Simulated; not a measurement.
# CH₃Si (doublet): wB97M-V, B2PLYP, PBE-QIDH, RPA-PBE over a scan of the distance Si1–C2, cc-pVTZ, part 2 of 3

Gaussian basis; cc-pVTZ, all electrons in the functionals, frozen cores in the correlation of double hybrids and RPA.

## Step 8: B2PLYP, 1.733 Å

in.yaml

```yaml
crystal:
  periodic: [false, false, false]
  atoms:
    - {symbol: Si, position_ang: [-0.002105, 0.000000, 0.449081]}
    - {symbol: C, position_ang: [0.022136, -0.000001, -1.283750]}
    - {symbol: H, position_ang: [0.631066, -1.216386, 1.026195]}
    - {symbol: H, position_ang: [0.631261, 1.216284, 1.026196]}
    - {symbol: H, position_ang: [-1.467440, 0.000117, 0.731588]}
basis:
  gaussian: {orbitals: cc-pVTZ}
magnetization: {spin_polarized: true, initial_magnetization: 1}
hamiltonian: {xc: {name: B2PLYP}}
correlation: {electrons: outside_noble_gas}
```

On the command line:

```console
dft run in.yaml --threads 2 --pin off --events-out ev --progress --plain --max-ram 15360MiB --backend cuda --devices 0, --max-vram 18GiB
```

Output, cut to the lines that bear on the results:

```text
Functional definition: B2PLYP
  name "B2PLYP"
  cite "Grimme, J. Chem. Phys. 124, 034108 (2006) doi:10.1063/1.2148954"
  cite "Becke, Phys. Rev. A 38, 3098 (1988) doi:10.1103/PhysRevA.38.3098"
  cite "Lee, Yang & Parr, Phys. Rev. B 37, 785 (1988) doi:10.1103/PhysRevB.37.785"
[...]
605 factors; integrals over basis functions are off by at most 1.1e-3 eV
[...]
mean field -8951.40570237 eV, -328.9580920813 hartree, gradient 2.1e-6 eV, S^2 1.344559; 5 other end points of the search recorded, 0 dependent functions left out
6 core orbitals not correlated: weight in the atoms' cores, before any rotation towards them, 1.000 or more for the frozen orbitals, at most 0.000 for the correlated occupied ones
reference -8951.40584061 eV, -328.9580971616 hartree; 6, 5 occupied and 94, 95 virtual orbitals, 605 factors
second order -7.10413564 eV of doubles, -0.00000000 eV of singles
Total energy: -8953.32395723 eV, -329.0285866473 hartree
```

Run time: 7 s. Hardware: 1 × H100 (card shared with other runs) with 2 threads of AMD EPYC 7R13, shared host; peak host memory 0.78 GiB.

From the report: ⟨S²⟩ of the determinant 1.345 (pure doublet: 0.75). The determinant of B2PLYP (⟨S²⟩ 1.34) is far from a pure spin state, so its energy mixes those of several spin states; that is harmless only where they are near-degenerate.

## Step 9: B2PLYP, 1.890 Å

in.yaml

```yaml
crystal:
  periodic: [false, false, false]
  atoms:
    - {symbol: Si, position_ang: [-0.002716, 0.000000, 0.492711]}
    - {symbol: C, position_ang: [0.023717, -0.000001, -1.396758]}
    - {symbol: H, position_ang: [0.630455, -1.216386, 1.069825]}
    - {symbol: H, position_ang: [0.630650, 1.216284, 1.069826]}
    - {symbol: H, position_ang: [-1.468051, 0.000117, 0.775218]}
basis:
  gaussian: {orbitals: cc-pVTZ}
magnetization: {spin_polarized: true, initial_magnetization: 1}
hamiltonian: {xc: {name: B2PLYP}}
correlation: {electrons: outside_noble_gas}
```

The command is unchanged.

Output, cut to the lines that bear on the results:

```text
Functional definition: B2PLYP
  name "B2PLYP"
  cite "Grimme, J. Chem. Phys. 124, 034108 (2006) doi:10.1063/1.2148954"
  cite "Becke, Phys. Rev. A 38, 3098 (1988) doi:10.1103/PhysRevA.38.3098"
  cite "Lee, Yang & Parr, Phys. Rev. B 37, 785 (1988) doi:10.1103/PhysRevB.37.785"
[...]
606 factors; integrals over basis functions are off by at most 1.2e-3 eV
[...]
mean field -8951.68844661 eV, -328.9684827406 hartree, gradient 2.6e-6 eV, S^2 1.264961; 3 other end points of the search recorded, 0 dependent functions left out
6 core orbitals not correlated: weight in the atoms' cores, before any rotation towards them, 1.000 or more for the frozen orbitals, at most 0.000 for the correlated occupied ones
reference -8951.68858673 eV, -328.9684878897 hartree; 6, 5 occupied and 94, 95 virtual orbitals, 606 factors
second order -7.11245992 eV of doubles, -0.00000000 eV of singles
Total energy: -8953.60895090 eV, -329.0390599716 hartree
```

Run time: 2.4 s. Hardware: 1 × H100 (card shared with other runs) with 2 threads of AMD EPYC 7R13, shared host; peak host memory 0.78 GiB.

From the report: ⟨S²⟩ of the determinant 1.265 (pure doublet: 0.75). The determinant of B2PLYP (⟨S²⟩ 1.26) is far from a pure spin state, so its energy mixes those of several spin states; that is harmless only where they are near-degenerate.

## Step 10: B2PLYP, 2.049 Å

in.yaml

```yaml
crystal:
  periodic: [false, false, false]
  atoms:
    - {symbol: Si, position_ang: [-0.003337, 0.000000, 0.537091]}
    - {symbol: C, position_ang: [0.025325, -0.000001, -1.511709]}
    - {symbol: H, position_ang: [0.629834, -1.216386, 1.114205]}
    - {symbol: H, position_ang: [0.630029, 1.216284, 1.114206]}
    - {symbol: H, position_ang: [-1.468672, 0.000117, 0.819598]}
basis:
  gaussian: {orbitals: cc-pVTZ}
magnetization: {spin_polarized: true, initial_magnetization: 1}
hamiltonian: {xc: {name: B2PLYP}}
correlation: {electrons: outside_noble_gas}
```

The command is unchanged.

Output, cut to the lines that bear on the results:

```text
Functional definition: B2PLYP
  name "B2PLYP"
  cite "Grimme, J. Chem. Phys. 124, 034108 (2006) doi:10.1063/1.2148954"
  cite "Becke, Phys. Rev. A 38, 3098 (1988) doi:10.1103/PhysRevA.38.3098"
  cite "Lee, Yang & Parr, Phys. Rev. B 37, 785 (1988) doi:10.1103/PhysRevB.37.785"
[...]
607 factors; integrals over basis functions are off by at most 9.6e-4 eV
[...]
mean field -8951.55098739 eV, -328.9634312074 hartree, gradient 3.8e-6 eV, S^2 1.195541; 5 other end points of the search recorded, 0 dependent functions left out
6 core orbitals not correlated: weight in the atoms' cores, before any rotation towards them, 1.000 or more for the frozen orbitals, at most 0.000 for the correlated occupied ones
reference -8951.55112936 eV, -328.9634364247 hartree; 6, 5 occupied and 94, 95 virtual orbitals, 607 factors
second order -7.17438549 eV of doubles, -0.00000000 eV of singles
Total energy: -8953.48821344 eV, -329.0346229517 hartree
```

It took 7.5 s on 1 × H100 (card shared with other runs) with 2 threads of AMD EPYC 7R13, shared host; peak host memory 0.78 GiB.

From the report: ⟨S²⟩ of the determinant 1.196 (pure doublet: 0.75).

From 1.890 Å: +2.8 kcal/mol.

## Step 11: B2PLYP, 2.658 Å

in.yaml

```yaml
crystal:
  periodic: [false, false, false]
  atoms:
    - {symbol: Si, position_ang: [-0.005709, 0.000000, 0.706706]}
    - {symbol: C, position_ang: [0.031471, -0.000002, -1.951034]}
    - {symbol: H, position_ang: [0.627462, -1.216386, 1.283820]}
    - {symbol: H, position_ang: [0.627657, 1.216284, 1.283821]}
    - {symbol: H, position_ang: [-1.471044, 0.000118, 0.989213]}
basis:
  gaussian: {orbitals: cc-pVTZ}
magnetization: {spin_polarized: true, initial_magnetization: 1}
hamiltonian: {xc: {name: B2PLYP}}
correlation: {electrons: outside_noble_gas}
```

Launched as before.

Output, cut to the lines that bear on the results:

```text
Functional definition: B2PLYP
  name "B2PLYP"
  cite "Grimme, J. Chem. Phys. 124, 034108 (2006) doi:10.1063/1.2148954"
  cite "Becke, Phys. Rev. A 38, 3098 (1988) doi:10.1103/PhysRevA.38.3098"
  cite "Lee, Yang & Parr, Phys. Rev. B 37, 785 (1988) doi:10.1103/PhysRevB.37.785"
[...]
601 factors; integrals over basis functions are off by at most 1.1e-3 eV
[...]
mean field -8950.03796501 eV, -328.9078286604 hartree, gradient 5.4e-6 eV, S^2 1.159429; 11 other end points of the search recorded, 0 dependent functions left out
6 core orbitals not correlated: weight in the atoms' cores, before any rotation towards them, 1.000 or more for the frozen orbitals, at most 0.000 for the correlated occupied ones
reference -8950.03811579 eV, -328.9078342016 hartree; 6, 5 occupied and 94, 95 virtual orbitals, 601 factors
second order -7.33778062 eV of doubles, -0.00000000 eV of singles
Total energy: -8952.01931656 eV, -328.9806419868 hartree
```

It took 4.5 s on 1 × H100 (card shared with other runs) with 2 threads of AMD EPYC 7R13, shared host; peak host memory 0.78 GiB.

From the report: ⟨S²⟩ of the determinant 1.159 (pure doublet: 0.75).

From 1.890 Å: +36.7 kcal/mol.

## Step 12: B2PLYP, 3.433 Å

in.yaml

```yaml
crystal:
  periodic: [false, false, false]
  atoms:
    - {symbol: Si, position_ang: [-0.008729, 0.000000, 0.922554]}
    - {symbol: C, position_ang: [0.039293, -0.000002, -2.510110]}
    - {symbol: H, position_ang: [0.624442, -1.216386, 1.499668]}
    - {symbol: H, position_ang: [0.624637, 1.216284, 1.499669]}
    - {symbol: H, position_ang: [-1.474064, 0.000118, 1.205061]}
basis:
  gaussian: {orbitals: cc-pVTZ}
magnetization: {spin_polarized: true, initial_magnetization: 1}
hamiltonian: {xc: {name: B2PLYP}}
correlation: {electrons: outside_noble_gas}
```

Launched as before.

Output, cut to the lines that bear on the results:

```text
Functional definition: B2PLYP
  name "B2PLYP"
  cite "Grimme, J. Chem. Phys. 124, 034108 (2006) doi:10.1063/1.2148954"
  cite "Becke, Phys. Rev. A 38, 3098 (1988) doi:10.1103/PhysRevA.38.3098"
  cite "Lee, Yang & Parr, Phys. Rev. B 37, 785 (1988) doi:10.1103/PhysRevB.37.785"
[...]
601 factors; integrals over basis functions are off by at most 9.3e-4 eV
[...]
mean field -8949.31873106 eV, -328.8813973005 hartree, gradient 4.2e-10 eV, S^2 1.630283; 13 other end points of the search recorded, 0 dependent functions left out
6 core orbitals not correlated: weight in the atoms' cores, before any rotation towards them, 1.000 or more for the frozen orbitals, at most 0.000 for the correlated occupied ones
reference -8949.31889082 eV, -328.8814031716 hartree; 6, 5 occupied and 94, 95 virtual orbitals, 601 factors
second order -6.35794466 eV of doubles, -0.00000000 eV of singles
Total energy: -8951.03553588 eV, -328.9444887139 hartree
```

Wall time 8.5 s (1 × H100 (card shared with other runs) with 2 threads of AMD EPYC 7R13, shared host); peak host memory 0.78 GiB.

From the report: ⟨S²⟩ of the determinant 1.630 (pure doublet: 0.75). The determinant of B2PLYP (⟨S²⟩ 1.63) is far from a pure spin state, so its energy mixes those of several spin states; that is harmless only where they are near-degenerate.

From 1.890 Å: +59.3 kcal/mol.

## Step 13: B2PLYP, 5.039 Å

in.yaml

```yaml
crystal:
  periodic: [false, false, false]
  atoms:
    - {symbol: Si, position_ang: [-0.014987, 0.000001, 1.369848]}
    - {symbol: C, position_ang: [0.055500, -0.000003, -3.668659]}
    - {symbol: H, position_ang: [0.618184, -1.216385, 1.946962]}
    - {symbol: H, position_ang: [0.618379, 1.216285, 1.946963]}
    - {symbol: H, position_ang: [-1.480322, 0.000118, 1.652355]}
basis:
  gaussian: {orbitals: cc-pVTZ}
magnetization: {spin_polarized: true, initial_magnetization: 1}
hamiltonian: {xc: {name: B2PLYP}}
correlation: {electrons: outside_noble_gas}
```

Launched as before.

Output, cut to the lines that bear on the results:

```text
Functional definition: B2PLYP
  name "B2PLYP"
  cite "Grimme, J. Chem. Phys. 124, 034108 (2006) doi:10.1063/1.2148954"
  cite "Becke, Phys. Rev. A 38, 3098 (1988) doi:10.1103/PhysRevA.38.3098"
  cite "Lee, Yang & Parr, Phys. Rev. B 37, 785 (1988) doi:10.1103/PhysRevB.37.785"
[...]
601 factors; integrals over basis functions are off by at most 9.6e-4 eV
[...]
mean field -8949.20595528 eV, -328.8772528667 hartree, gradient 5.7e-10 eV, S^2 1.755673; 10 other end points of the search recorded, 0 dependent functions left out
6 core orbitals not correlated: weight in the atoms' cores, before any rotation towards them, 1.000 or more for the frozen orbitals, at most 0.000 for the correlated occupied ones
reference -8949.20613263 eV, -328.8772593844 hartree; 6, 5 occupied and 94, 95 virtual orbitals, 601 factors
second order -6.18584472 eV of doubles, -0.00000000 eV of singles
Total energy: -8950.87631070 eV, -328.9386372965 hartree
```

Run time: 8 s. Hardware: 1 × H100 (card shared with other runs) with 2 threads of AMD EPYC 7R13, shared host; peak host memory 0.78 GiB.

From the report: ⟨S²⟩ of the determinant 1.756 (pure doublet: 0.75). The determinant of B2PLYP (⟨S²⟩ 1.76) is far from a pure spin state, so its energy mixes those of several spin states; that is harmless only where they are near-degenerate.

From 1.890 Å: +63.0 kcal/mol.

## Step 14: PBE-QIDH, 1.733 Å

in.yaml

```yaml
crystal:
  periodic: [false, false, false]
  atoms:
    - {symbol: Si, position_ang: [-0.002105, 0.000000, 0.449081]}
    - {symbol: C, position_ang: [0.022136, -0.000001, -1.283750]}
    - {symbol: H, position_ang: [0.631066, -1.216386, 1.026195]}
    - {symbol: H, position_ang: [0.631261, 1.216284, 1.026196]}
    - {symbol: H, position_ang: [-1.467440, 0.000117, 0.731588]}
basis:
  gaussian: {orbitals: cc-pVTZ}
magnetization: {spin_polarized: true, initial_magnetization: 1}
hamiltonian: {xc: {name: PBE-QIDH}}
correlation: {electrons: outside_noble_gas}
```

Launched as before.

Output, cut to the lines that bear on the results:

```text
Functional definition: PBE-QIDH
  name "PBE-QIDH"
  cite "Brémond, Sancho-García, Pérez-Jiménez & Adamo, J. Chem. Phys. 141, 031101 (2014) doi:10.1063/1.4890314"
  cite "Perdew, Burke & Ernzerhof, Phys. Rev. Lett. 77, 3865 (1996) doi:10.1103/PhysRevLett.77.3865"
[...]
605 factors; integrals over basis functions are off by at most 1.1e-3 eV
[...]
mean field -8948.12727129 eV, -328.8376119612 hartree, gradient 1.1e-6 eV, S^2 1.415759; 5 other end points of the search recorded, 0 dependent functions left out
6 core orbitals not correlated: weight in the atoms' cores, before any rotation towards them, 1.000 or more for the frozen orbitals, at most 0.000 for the correlated occupied ones
reference -8948.12728204 eV, -328.8376123566 hartree; 6, 5 occupied and 94, 95 virtual orbitals, 605 factors
second order -6.49404463 eV of doubles, -0.00000000 eV of singles
Total energy: -8950.29196359 eV, -328.9171629360 hartree
```

Run time: 14 s. Hardware: 1 × H100 (card shared with other runs) with 2 threads of AMD EPYC 7R13, shared host; peak host memory 0.79 GiB.

From the report: ⟨S²⟩ of the determinant 1.416 (pure doublet: 0.75). The determinant of PBE-QIDH (⟨S²⟩ 1.42) is far from a pure spin state, so its energy mixes those of several spin states; that is harmless only where they are near-degenerate.

## Step 15: PBE-QIDH, 1.890 Å

in.yaml

```yaml
crystal:
  periodic: [false, false, false]
  atoms:
    - {symbol: Si, position_ang: [-0.002716, 0.000000, 0.492711]}
    - {symbol: C, position_ang: [0.023717, -0.000001, -1.396758]}
    - {symbol: H, position_ang: [0.630455, -1.216386, 1.069825]}
    - {symbol: H, position_ang: [0.630650, 1.216284, 1.069826]}
    - {symbol: H, position_ang: [-1.468051, 0.000117, 0.775218]}
basis:
  gaussian: {orbitals: cc-pVTZ}
magnetization: {spin_polarized: true, initial_magnetization: 1}
hamiltonian: {xc: {name: PBE-QIDH}}
correlation: {electrons: outside_noble_gas}
```

The command is unchanged.

Output, cut to the lines that bear on the results:

```text
Functional definition: PBE-QIDH
  name "PBE-QIDH"
  cite "Brémond, Sancho-García, Pérez-Jiménez & Adamo, J. Chem. Phys. 141, 031101 (2014) doi:10.1063/1.4890314"
  cite "Perdew, Burke & Ernzerhof, Phys. Rev. Lett. 77, 3865 (1996) doi:10.1103/PhysRevLett.77.3865"
[...]
606 factors; integrals over basis functions are off by at most 1.2e-3 eV
[...]
mean field -8948.39400670 eV, -328.8474143068 hartree, gradient 4.7e-6 eV, S^2 1.345125; 3 other end points of the search recorded, 0 dependent functions left out
6 core orbitals not correlated: weight in the atoms' cores, before any rotation towards them, 1.000 or more for the frozen orbitals, at most 0.000 for the correlated occupied ones
reference -8948.39401755 eV, -328.8474147058 hartree; 6, 5 occupied and 94, 95 virtual orbitals, 606 factors
second order -6.49413442 eV of doubles, -0.00000000 eV of singles
Total energy: -8950.55872903 eV, -328.9269663852 hartree
```

Wall time 3.8 s (1 × H100 (card shared with other runs) with 2 threads of AMD EPYC 7R13, shared host); peak host memory 0.78 GiB.

From the report: ⟨S²⟩ of the determinant 1.345 (pure doublet: 0.75). The determinant of PBE-QIDH (⟨S²⟩ 1.35) is far from a pure spin state, so its energy mixes those of several spin states; that is harmless only where they are near-degenerate.

## Step 16: PBE-QIDH, 2.049 Å

in.yaml

```yaml
crystal:
  periodic: [false, false, false]
  atoms:
    - {symbol: Si, position_ang: [-0.003337, 0.000000, 0.537091]}
    - {symbol: C, position_ang: [0.025325, -0.000001, -1.511709]}
    - {symbol: H, position_ang: [0.629834, -1.216386, 1.114205]}
    - {symbol: H, position_ang: [0.630029, 1.216284, 1.114206]}
    - {symbol: H, position_ang: [-1.468672, 0.000117, 0.819598]}
basis:
  gaussian: {orbitals: cc-pVTZ}
magnetization: {spin_polarized: true, initial_magnetization: 1}
hamiltonian: {xc: {name: PBE-QIDH}}
correlation: {electrons: outside_noble_gas}
```

Launched as before.

Output, cut to the lines that bear on the results:

```text
Functional definition: PBE-QIDH
  name "PBE-QIDH"
  cite "Brémond, Sancho-García, Pérez-Jiménez & Adamo, J. Chem. Phys. 141, 031101 (2014) doi:10.1063/1.4890314"
  cite "Perdew, Burke & Ernzerhof, Phys. Rev. Lett. 77, 3865 (1996) doi:10.1103/PhysRevLett.77.3865"
[...]
607 factors; integrals over basis functions are off by at most 9.6e-4 eV
[...]
mean field -8948.22643520 eV, -328.8412561677 hartree, gradient 2.0e-6 eV, S^2 1.283124; 3 other end points of the search recorded, 0 dependent functions left out
6 core orbitals not correlated: weight in the atoms' cores, before any rotation towards them, 1.000 or more for the frozen orbitals, at most 0.000 for the correlated occupied ones
reference -8948.22644616 eV, -328.8412565708 hartree; 6, 5 occupied and 94, 95 virtual orbitals, 607 factors
second order -6.53680526 eV of doubles, -0.00000000 eV of singles
Total energy: -8950.40538125 eV, -328.9213309584 hartree
```

Wall time 9.5 s (1 × H100 (card shared with other runs) with 2 threads of AMD EPYC 7R13, shared host); peak host memory 0.79 GiB.

From the report: ⟨S²⟩ of the determinant 1.283 (pure doublet: 0.75). The determinant of PBE-QIDH (⟨S²⟩ 1.28) is far from a pure spin state, so its energy mixes those of several spin states; that is harmless only where they are near-degenerate.

From 1.890 Å: +3.5 kcal/mol.

## Step 17: PBE-QIDH, 2.658 Å

in.yaml

```yaml
crystal:
  periodic: [false, false, false]
  atoms:
    - {symbol: Si, position_ang: [-0.005709, 0.000000, 0.706706]}
    - {symbol: C, position_ang: [0.031471, -0.000002, -1.951034]}
    - {symbol: H, position_ang: [0.627462, -1.216386, 1.283820]}
    - {symbol: H, position_ang: [0.627657, 1.216284, 1.283821]}
    - {symbol: H, position_ang: [-1.471044, 0.000118, 0.989213]}
basis:
  gaussian: {orbitals: cc-pVTZ}
magnetization: {spin_polarized: true, initial_magnetization: 1}
hamiltonian: {xc: {name: PBE-QIDH}}
correlation: {electrons: outside_noble_gas}
```

Launched as before.

Output, cut to the lines that bear on the results:

```text
Functional definition: PBE-QIDH
  name "PBE-QIDH"
  cite "Brémond, Sancho-García, Pérez-Jiménez & Adamo, J. Chem. Phys. 141, 031101 (2014) doi:10.1063/1.4890314"
  cite "Perdew, Burke & Ernzerhof, Phys. Rev. Lett. 77, 3865 (1996) doi:10.1103/PhysRevLett.77.3865"
[...]
601 factors; integrals over basis functions are off by at most 1.1e-3 eV
[...]
mean field -8946.60073016 eV, -328.7815126096 hartree, gradient 1.2e-6 eV, S^2 1.300623; 8 other end points of the search recorded, 0 dependent functions left out
6 core orbitals not correlated: weight in the atoms' cores, before any rotation towards them, 1.000 or more for the frozen orbitals, at most 0.000 for the correlated occupied ones
reference -8946.60074189 eV, -328.7815130405 hartree; 6, 5 occupied and 94, 95 virtual orbitals, 601 factors
second order -6.50540068 eV of doubles, -0.00000000 eV of singles
Total energy: -8948.76920878 eV, -328.8612027290 hartree
```

It took 3.7 s on 1 × H100 (card shared with other runs) with 2 threads of AMD EPYC 7R13, shared host; peak host memory 0.78 GiB.

From the report: ⟨S²⟩ of the determinant 1.301 (pure doublet: 0.75). The determinant of PBE-QIDH (⟨S²⟩ 1.30) is far from a pure spin state, so its energy mixes those of several spin states; that is harmless only where they are near-degenerate.

From 1.890 Å: +41.3 kcal/mol.

## Step 18: PBE-QIDH, 3.433 Å

in.yaml

```yaml
crystal:
  periodic: [false, false, false]
  atoms:
    - {symbol: Si, position_ang: [-0.008729, 0.000000, 0.922554]}
    - {symbol: C, position_ang: [0.039293, -0.000002, -2.510110]}
    - {symbol: H, position_ang: [0.624442, -1.216386, 1.499668]}
    - {symbol: H, position_ang: [0.624637, 1.216284, 1.499669]}
    - {symbol: H, position_ang: [-1.474064, 0.000118, 1.205061]}
basis:
  gaussian: {orbitals: cc-pVTZ}
magnetization: {spin_polarized: true, initial_magnetization: 1}
hamiltonian: {xc: {name: PBE-QIDH}}
correlation: {electrons: outside_noble_gas}
```

The command is unchanged.

Output, cut to the lines that bear on the results:

```text
Functional definition: PBE-QIDH
  name "PBE-QIDH"
  cite "Brémond, Sancho-García, Pérez-Jiménez & Adamo, J. Chem. Phys. 141, 031101 (2014) doi:10.1063/1.4890314"
  cite "Perdew, Burke & Ernzerhof, Phys. Rev. Lett. 77, 3865 (1996) doi:10.1103/PhysRevLett.77.3865"
[...]
601 factors; integrals over basis functions are off by at most 9.3e-4 eV
[...]
mean field -8945.97280523 eV, -328.7584367940 hartree, gradient 1.8e-10 eV, S^2 1.661946; 13 other end points of the search recorded, 0 dependent functions left out
6 core orbitals not correlated: weight in the atoms' cores, before any rotation towards them, 1.000 or more for the frozen orbitals, at most 0.000 for the correlated occupied ones
reference -8945.97281784 eV, -328.7584372575 hartree; 6, 5 occupied and 94, 95 virtual orbitals, 601 factors
second order -5.84288811 eV of doubles, -0.00000000 eV of singles
Total energy: -8947.92044721 eV, -328.8300113167 hartree
```

It took 7 s on 1 × H100 (card shared with other runs) with 2 threads of AMD EPYC 7R13, shared host; peak host memory 0.78 GiB.

From the report: ⟨S²⟩ of the determinant 1.662 (pure doublet: 0.75). The determinant of PBE-QIDH (⟨S²⟩ 1.66) is far from a pure spin state, so its energy mixes those of several spin states; that is harmless only where they are near-degenerate.

From 1.890 Å: +60.8 kcal/mol.

[end of part 2 of 3]
